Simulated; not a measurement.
## MgI$_{2}$: computed property card

MgI2:
```yaml
crystal:
  lattice:
    - [4.12427, 0.00000, 0.00000]
    - [-2.06214, 3.57173, 0.00000]
    - [0.00000, 0.00000, 6.83210]
  atoms:
    - { symbol: Mg, position: [0.00000, 0.00000, 0.00000] }
    - { symbol: I, position: [0.33333, 0.66667, 0.24550] }
    - { symbol: I, position: [0.66667, 0.33333, 0.75450] }
```

Space group P-3m1 (No. 164), CdI2 type; conventional cell a = b = 4.124 Å, c = 6.832 Å, α = β = 90.00°, γ = 120.00°.

Method: plane-wave PAW PBE+D3(BJ). The cell and atoms are relaxed at this level. Other levels are named where they apply.

Cell and energy:

* **Volume per atom**: 33.55 Å³
* **Density**: 4.59 g/cm³
* **Formation energy from the elements (no fitted shifts)**: -1.07 eV/atom

Electronic structure:

- Band gap: 3.50 eV (indirect)
- Valence-band maximum: at Γ
- Conduction-band minimum: off the standard path, at k = (0.000, 0.466, 0.326) in fractions of the reciprocal vectors
- Smallest direct gap on the standard path: 3.76 eV
- Electron effective mass: 0.27, 0.65, 0.81 mₑ (principal values)
- Electron effective mass with spin–orbit coupling: 0.27, 0.65, 0.81 mₑ (principal values)
- Hole effective mass: 0.23, 3.6, 3.6 mₑ (principal values)
- Hole effective mass with spin–orbit coupling: 0.29, 1.1, 1.1 mₑ (principal values)
- HSE06 gap on the PBE+D3(BJ) cell: 4.45 eV
- Gap with spin–orbit coupling: 3.15 eV

Mechanics:

- Bulk modulus (Birch–Murnaghan fit) = 156 kbar
- Pressure derivative B′ = 9.4
- Elastic constants (relaxed ions, GPa) = C11 = 49.2, C12 = 13.7, C13 = 6.3, C14 = -1.6, C33 = 22.0, C44 = 5.8
- Mechanical stability = stable (all eigenvalues of C positive)
- Hill bulk and shear moduli = 17.6 and 10.5 GPa
- Young's modulus = 26.3 GPa
- Poisson's ratio = 0.25
- Debye temperature from the elastic constants = 155 K

Dielectric response:

* **Electronic dielectric constant ε∞ (DFPT)**: 4.54 (xx = yy), 4.05 (zz)
* **Static dielectric constant ε0 (ions relaxed, cell fixed)**: 8.89 (xx = yy), 4.86 (zz)
* **Born charges (a third of the trace)**: Mg +2.20, I -1.10 e

Phonons:

* **Highest zone-centre frequency (without LO–TO term)**: 266 cm^-1
* **Zone-centre stability**: no imaginary mode at Γ
* **Dynamical stability on the path**: stable (no imaginary branch)
* **Zero-point energy**: 22.0 meV/atom
* **Vibrational entropy at 300 K**: 43.9 J/(K·mol of atoms)

Charges:

* **Bader charges**: Mg +1.62, I -0.81 e

Measured values beside these (the calculation is for a static lattice, so differences also hold thermal and zero-point effects unless the basis says static lattice):

| quantity | measured | PBE+D3(BJ) | basis and source |
|---|---|---|---|
| ΔH_f (eV/atom) | -1.27 | -1.07 | room temperature; 298 K; as given in Amanda Wang, Ryan Kingsbury, Matthew McDermott et al., Scientific Reports (2021), doi:10.1038/s41598-021-94550-5 |

The PBE+D3(BJ) relaxation kept the symmetry of its start. The references are the lowest solids computed at this level, not always the standard phases. Scalar-relativistic: spin–orbit coupling is off unless named, which matters more the heavier the elements.

Potentials: the later of the program's two PAW sets.
